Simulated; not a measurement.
# SiC (singlet): one geometry, many settings at distance Si1–C2 = 2.245 Å

What do other methods and options give for SiC (singlet) at this geometry, and how long do they take?

Computed with an electronic-structure code, Gaussian basis. Level: the settings change from run to run.

30 further runs of the same task are left out: 3 for a known fault of the program, 21 that didn't finish, 6 set aside as unsound or not needed.

### Step 1. What is computed

The geometry derives from a PBE0/def2-TZVP stationary point (not a proven minimum). One bond is set to the value named and the two fragments are kept rigid.

2 atoms, charge 0, spin multiplicity 1.

Atoms are counted from 1 here; the program's logs count them from 0.

No contacts short enough for the rule that draws bonds.

### Step 2. CCSDT(Q) on UHF/6-31G*

File in.yaml:

```yaml
crystal:
  periodic: [false, false, false]
  atoms:
    - {symbol: Si, position_ang: [0.000000, 0.000000, 0.000000]}
    - {symbol: C, position_ang: [0.000000, 0.000000, 2.245000]}
basis:
  gaussian: {orbitals: "6-31G*"}
magnetization: {spin_polarized: true, initial_magnetization: 0}
correlation: {method: ccsdt_q, electrons: valence}
scf: {lower_state_search: light}
```

On the command line:

```console
$ dft run in.yaml --threads 1 --pin off --events-out ev --progress --plain --max-ram 2393MiB
```

Output, cut to the lines that bear on the results:

```text
Functional definition: HF
  name "HF"
  cite "Fock, Z. Phys. 61, 126 (1930) doi:10.1007/BF01340294"
  parent pbe
[...]
546 factors; integrals over basis functions are off by at most 1.4e-7 eV
[...]
mean field -8885.64546362 eV, -326.5414478812 hartree, gradient 2.4e-6 eV, S^2 1.878033; 41 other end points of the search recorded, 0 dependent functions left out
determinant -8885.64546362 eV, -326.5414478812 hartree, with singles and doubles -8889.89370766 eV, -326.6975679701 hartree
determinant -8885.51189970 eV, -326.5365394975 hartree, with singles and doubles -8889.93032237 eV, -326.6989135359 hartree
determinant -8885.44507086 eV, -326.5340835832 hartree, with singles and doubles -8889.76803802 eV, -326.6929496959 hartree
determinant -8885.44320091 eV, -326.5340148637 hartree, with singles and doubles -8889.75491901 eV, -326.6924675812 hartree
determinant -8885.27117255 eV, -326.5276929381 hartree, with singles and doubles -8889.98867828 eV, -326.7010580762 hartree
determinant -8885.26795834 eV, -326.5275748182 hartree, with singles and doubles -8890.01828692 eV, -326.7021461737 hartree
determinant -8885.04614161 eV, -326.5194232036 hartree, with singles and doubles -8888.93154147 eV, -326.6622090147 hartree
determinant -8884.96175271 eV, -326.5163219686 hartree, with singles and doubles -8889.07766589 eV, -326.6675789884 hartree
determinant -8884.70333220 eV, -326.5068251903 hartree, with singles and doubles -8889.95368553 eV, -326.6997721163 hartree
[...]
determinant -8885.27117255 eV, -326.5276929381 hartree, with singles and doubles -8890.04801098 eV, -326.7032385124 hartree
determinant -8885.26795834 eV, -326.5275748182 hartree, with singles and doubles -8890.05274322 eV, -326.7034124191 hartree
determinant -8884.70333220 eV, -326.5068251903 hartree, with singles and doubles -8890.02842851 eV, -326.7025188699 hartree
determinant -8884.48884396 eV, -326.4989428928 hartree, with singles and doubles -8890.03584613 eV, -326.7027914626 hartree
determinant -8884.44033472 eV, -326.4971602110 hartree, with singles and doubles -8890.03235418 eV, -326.7026631359 hartree
determinant -8884.18480818 eV, -326.4877697840 hartree, with singles and doubles -8889.82009342 eV, -326.6948626968 hartree
determinant -8884.09199491 eV, -326.4843589592 hartree, with singles and doubles -8889.72533504 eV, -326.6913803906 hartree
determinant -8883.71136006 eV, -326.4703708862 hartree, with singles and doubles -8889.76742740 eV, -326.6929272563 hartree
[...]
6 core orbitals not correlated: weight in the atoms' cores, before any rotation towards them, 1.000 or more for the frozen orbitals, at most 0.000 for the correlated occupied ones
reference -8884.44033472 eV, -326.4971602110 hartree; 4, 4 occupied and 24, 24 virtual orbitals, 546 factors
second order -4.88867911 eV of doubles, -0.00000000 eV of singles
cycle   1  -5.15813292 eV  change   -5.3e-1 eV  update   1.1e-1
[...]
cycle  27  -6.13641279 eV  change    9.4e-7 eV  update   6.3e-7
perturbative correction -0.12311721 eV, -0.0045244741 hartree
WARN: the results are in doubt because among natural orbitals full CI differs from the method by +0.443 eV
Total energy: -8890.69986473 eV, -326.7271936958 hartree
In doubt: among natural orbitals full CI differs from the method by +0.443 eV
```

Wall time 17 s (1 thread of Arm Neoverse V2, shared host).

From the report: ⟨S²⟩ of the determinant 1.005 (pure singlet: 0.00); correlation -6.2595 eV; T1 0.027; largest double amplitude 0.44. The determinant is far from a pure spin state, so its energy mixes those of several spin states (harmless only where they are near-degenerate, as at dissociation). The program marks this result as in doubt; its last lines say why.

### Step 3. BCCD on UHF/aug-cc-pVDZ

File in.yaml:

```yaml
crystal:
  periodic: [false, false, false]
  atoms:
    - {symbol: Si, position_ang: [0.000000, 0.000000, 0.000000]}
    - {symbol: C, position_ang: [0.000000, 0.000000, 2.245000]}
basis:
  gaussian: {orbitals: aug-cc-pVDZ}
magnetization: {spin_polarized: true, initial_magnetization: 0}
correlation: {method: bccd, electrons: outside_noble_gas}
accuracy: high
```

The command is unchanged.

Output, cut to the lines that bear on the results:

```text
Functional definition: HF
  name "HF"
  cite "Fock, Z. Phys. 61, 126 (1930) doi:10.1007/BF01340294"
  parent pbe
[...]
882 factors; integrals over basis functions are off by at most 4.0e-9 eV
[...]
mean field -8886.45868008 eV, -326.5713330349 hartree, gradient 1.4e-8 eV, S^2 1.886181; 42 other end points of the search recorded, 0 dependent functions left out
determinant -8886.45868008 eV, -326.5713330349 hartree, with singles and doubles -8891.09892183 eV, -326.7418587740 hartree
determinant -8886.35459788 eV, -326.5675080845 hartree, with singles and doubles -8891.18057095 eV, -326.7448593239 hartree
determinant -8886.28958567 eV, -326.5651189299 hartree, with singles and doubles -8890.98713799 eV, -326.7377507936 hartree
determinant -8886.21298368 eV, -326.5623038588 hartree, with singles and doubles -8890.94827958 eV, -326.7363227733 hartree
[...]
determinant -8885.03156556 eV, -326.5188875437 hartree, with singles and doubles -8891.01140989 eV, -326.7386427693 hartree
determinant -8884.99751468 eV, -326.5176361968 hartree, with singles and doubles -8890.91152589 eV, -326.7349721002 hartree
determinant -8884.67066357 eV, -326.5056246403 hartree, with singles and doubles -8890.95716459 eV, -326.7366492915 hartree
[...]
6 core orbitals not correlated: weight in the atoms' cores, before any rotation towards them, 1.000 or more for the frozen orbitals, at most 0.000 for the correlated occupied ones
reference -8885.45560646 eV, -326.5344707591 hartree; 4, 4 occupied and 40, 40 virtual orbitals, 882 factors
second order -5.07169257 eV of doubles, -0.00000000 eV of singles
cycle   1  -5.81962354 eV  change    5.0e-2 eV  update   2.9e-2
[...]
cycle  33  -5.83692849 eV  change   3.4e-10 eV  update  7.2e-10
WARN: the results are in doubt because among natural orbitals full CI differs from the method by +0.154 eV
Total energy: -8891.29253495 eV, -326.7489739248 hartree
In doubt: among natural orbitals full CI differs from the method by +0.154 eV
```

Run time: 42 s. Hardware: 1 thread of Arm Neoverse V2, shared host.

From the report: ⟨S²⟩ of the determinant 1.011 (pure singlet: 0.00); correlation -5.8369 eV; largest double amplitude 0.16. The determinant is far from a pure spin state, so its energy mixes those of several spin states (harmless only where they are near-degenerate, as at dissociation). Mind the lines of doubt at the end of the log.

### Step 4. CCSD/pcseg-2

File in.yaml:

```yaml
crystal:
  periodic: [false, false, false]
  atoms:
    - {symbol: Si, position_ang: [0.000000, 0.000000, 0.000000]}
    - {symbol: C, position_ang: [0.000000, 0.000000, 2.245000]}
basis:
  gaussian: {orbitals: pcseg-2}
magnetization: {spin_polarized: true, initial_magnetization: 0}
hamiltonian: {xc: {name: r2SCAN}}
correlation: {method: ccsd, electrons: outside_noble_gas}
```

The command is unchanged.

Output, cut to the lines that bear on the results:

```text
Functional definition: r2SCAN
  name "r2SCAN"
  cite "Furness, Kaplan, Ning, Perdew & Sun, J. Phys. Chem. Lett. 11, 8208 (2020) doi:10.1021/acs.jpclett.0c02405"
  cite "Furness, Kaplan, Ning, Perdew & Sun, J. Phys. Chem. Lett. 11, 9248 (2020) doi:10.1021/acs.jpclett.0c03077"
  parent r2scan
[...]
398 factors; integrals over basis functions are off by at most 6.3e-4 eV
[...]
mean field -8905.69259282 eV, -327.2781662909 hartree, gradient 3.0e-6 eV, S^2 1.008259; 24 other end points of the search recorded, 0 dependent functions left out
6 core orbitals not correlated: weight in the atoms' cores, before any rotation towards them, 1.000 or more for the frozen orbitals, at most 0.000 for the correlated occupied ones
reference -8884.95063926 eV, -326.5159135570 hartree; 4, 4 occupied and 54, 54 virtual orbitals, 398 factors
second order -6.15506389 eV of doubles, -0.24438241 eV of singles
cycle   1  -6.09463945 eV  change    9.8e-2 eV  update   1.1e-1
[...]
cycle  15  -6.53653487 eV  change   -7.4e-6 eV  update   4.9e-6
WARN: these amplitudes may be one of several solutions (largest doubles amplitude 0.17, level shift 0.63 eV)
Total energy: -8891.48717413 eV, -326.7561267828 hartree
```

Wall time 41 s (1 thread of Arm Neoverse V2, shared host).

From the report: ⟨S²⟩ of the determinant 1.008 (pure singlet: 0.00); correlation -6.5365 eV; T1 0.014; largest double amplitude 0.17. The determinant is far from a pure spin state, so its energy mixes those of several spin states (harmless only where they are near-degenerate, as at dissociation). The orbitals are Kohn-Sham ones, so correlation energy and T1 don't compare with those on Hartree-Fock orbitals. The report flags that the cluster equations may have other roots.

### Step 5. CCSDT(Q) on UHF/def2-SVP

File in.yaml:

```yaml
crystal:
  periodic: [false, false, false]
  atoms:
    - {symbol: Si, position_ang: [0.000000, 0.000000, 0.000000]}
    - {symbol: C, position_ang: [0.000000, 0.000000, 2.245000]}
basis:
  gaussian: {orbitals: def2-SVP}
magnetization: {spin_polarized: true, initial_magnetization: 0}
correlation: {method: ccsdt_q, electrons: outside_noble_gas}
scf: {lower_state_search: light}
output: {forces: true}
```

Same command.

Output, cut to the lines that bear on the results:

```text
Functional definition: HF
  name "HF"
  cite "Fock, Z. Phys. 61, 126 (1930) doi:10.1007/BF01340294"
  parent pbe
[...]
502 factors; integrals over basis functions are off by at most 1.7e-7 eV
[...]
mean field -8882.61819919 eV, -326.4301979652 hartree, gradient 1.8e-6 eV, S^2 1.888740; 42 other end points of the search recorded, 0 dependent functions left out
determinant -8882.61819919 eV, -326.4301979652 hartree, with singles and doubles -8886.92275601 eV, -326.5883875109 hartree
determinant -8882.49637865 eV, -326.4257211431 hartree, with singles and doubles -8886.96816674 eV, -326.5900563243 hartree
determinant -8882.43169938 eV, -326.4233442238 hartree, with singles and doubles -8886.80710977 eV, -326.5841375898 hartree
determinant -8882.35177143 eV, -326.4204069260 hartree, with singles and doubles -8886.77155168 eV, -326.5828308541 hartree
[...]
6 core orbitals not correlated: weight in the atoms' cores, before any rotation towards them, 1.000 or more for the frozen orbitals, at most 0.000 for the correlated occupied ones
reference -8881.43969626 eV, -326.3868887815 hartree; 4, 4 occupied and 22, 22 virtual orbitals, 502 factors
second order -4.90086427 eV of doubles, -0.00000000 eV of singles
cycle   1  -5.19312499 eV  change   -4.4e-1 eV  update   1.2e-1
[...]
cycle  31  -6.18250980 eV  change    5.3e-7 eV  update   2.1e-7
perturbative correction -0.12696092 eV, -0.0046657279 hartree
WARN: the results are in doubt because among natural orbitals full CI differs from the method by +0.473 eV
[...]
Total energy: -8887.74916699 eV, -326.6187575541 hartree
Atom 0 at     0.000000     0.000000     0.000000 Å, force     0.000000     0.000000     3.548917 eV/Å
Atom 1 at     0.000000     0.000000     2.245000 Å, force     0.000000     0.000000    -3.548917 eV/Å
Dipole moment:    -0.000000     0.000000    -0.443112 e Å
In doubt: among natural orbitals full CI differs from the method by +0.473 eV
```

Run time: 36 s. Hardware: 1 thread of Arm Neoverse V2, shared host; peak memory 0.36 GiB.

From the report: ⟨S²⟩ of the determinant 1.006 (pure singlet: 0.00); correlation -6.3095 eV; T1 0.028; largest double amplitude 0.41. The determinant is far from a pure spin state, so its energy mixes those of several spin states (harmless only where they are near-degenerate, as at dissociation). The program marks this result as in doubt; its last lines say why.

### Step 6. The runs in one table

 † marks a result that the program doubts.

| level | correlated | functions | energy (eV) | time |
| --- | --- | --- | --- | --- |
| CCSDT(Q) on UHF/6-31G* † | valence | 34 | -8890.6999 | 17 s |
| BCCD on UHF/aug-cc-pVDZ † | outside noble gas | 50 | -8891.2925 | 42 s |
| CCSD/pcseg-2 (on r2SCAN orbitals) † | outside noble gas | 64 | -8891.4872 | 41 s |
| CCSDT(Q) on UHF/def2-SVP † | outside noble gas | 32 | -8887.7492 | 36 s |

### Step 7. What came out

| quantity | value |
| --- | --- |
| runs | 4 |
| quickest | CCSDT(Q) on UHF/6-31G* †, 17 s |
| slowest | BCCD on UHF/aug-cc-pVDZ †, 42 s |

Total energies in different bases, with other cores or another treatment of relativity can't be set against each other. BCCD on UHF/aug-cc-pVDZ † took 3 times as long as CCSDT(Q) on UHF/6-31G* †; the jobs differ in more than the method.
